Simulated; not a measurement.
Ti$_{5}$Ge$_{3}$ in space group P6_3/mcm (No. 193; Ge on 6g, Ti on 4d, Ti on 6g), the unnamed program at the PBE level (PAW), all energies at zero smearing, with the estimated change up to a 700 eV cutoff added, with one set of potentials and settings (totals compare only within such a set). Cell of 16 atoms (6 Ge, 10 Ti): -50777.794 eV.

```tsv
element	reference phase	E (eV/atom)
Ge	Fd-3m, 2 atoms in the cell	-4294.9847
Ti	P6/mmm, 3 atoms in the cell	-2499.6739
```

Formation energy per atom, worked out: (-50777.794 − 6×(-4294.9847) − 10×(-2499.6739))/16 = -0.697 eV/atom (-67 kJ per mol of atoms), at 0 K, without zero-point energy or fitted corrections.

Measured, for comparison: ΔH_f (eV/atom) -0.73 [room temperature; 298 K; as given in Amanda Wang, Ryan Kingsbury, Matthew McDermott et al., Scientific Reports (2021), doi:10.1038/s41598-021-94550-5] against -0.70. The calculation is for a static lattice.

The workflow started from an entry of the Crystallography Open Database (COD). Its standing as an ambient phase is unchecked. The PBE relaxation kept the symmetry of its start; whether a distortion lowers the energy is not shown. The run is not spin-polarised. The references are the lowest solids computed at this level, not always the standard phases.

Potentials: the later of the program's two PAW sets.
